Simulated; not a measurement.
According to r²SCAN (plane waves, PAW), CuI in the zinc blende structure (F-43m) relaxes to a = 6.023 Å. Cu has 4 nearest neighbours from 2.61 Å (tetrahedral); I has 4 nearest neighbours from 2.61 Å (tetrahedral). Against the elements it lies at -0.19 eV/atom, with no fitted shifts.

It is gapped at this level: 1.67 eV (direct). The valence maximum lies at Γ and the conduction minimum at Γ. The screened hybrid HSE06 puts the gap at 2.67 eV. Gap from r²SCAN with spin–orbit coupling: 1.52 eV. The electron mass is 0.18 mₑ (isotropic).

An equation-of-state fit gives a bulk modulus of 438 kbar. The elastic constants imply a Debye temperature near 184 K. Bader charges are Cu +0.38, I -0.38 e.

Measured, for comparison: gap (eV) 3.12 [temperature not stated; as given in arXiv:2211.14644] against 1.67 (1.52 with spin–orbit coupling); HSE06 2.67; a (Å) 6.053 [temperature not stated; as given in arXiv:2305.18931] against 6.023; B₀ (GPa) 36.6 [temperature not stated; as given in Abhijith M. Gopakumar, M. K. Gupta, R. Mittal et al., Physical Chemistry Chemical Physics (2017), arXiv:1612.07068] against 43.8. The calculation is for a static lattice.

The cell was relaxed with r²SCAN under the symmetry of its start. The run is not spin-polarised. Point labels and valley counts follow the cell and symmetry of the run, lower than the named group. The references are the lowest solids computed at this level, not always the standard phases. Spin–orbit coupling is left out wherever it is not named.

Potentials: the later of the program's two PAW sets.
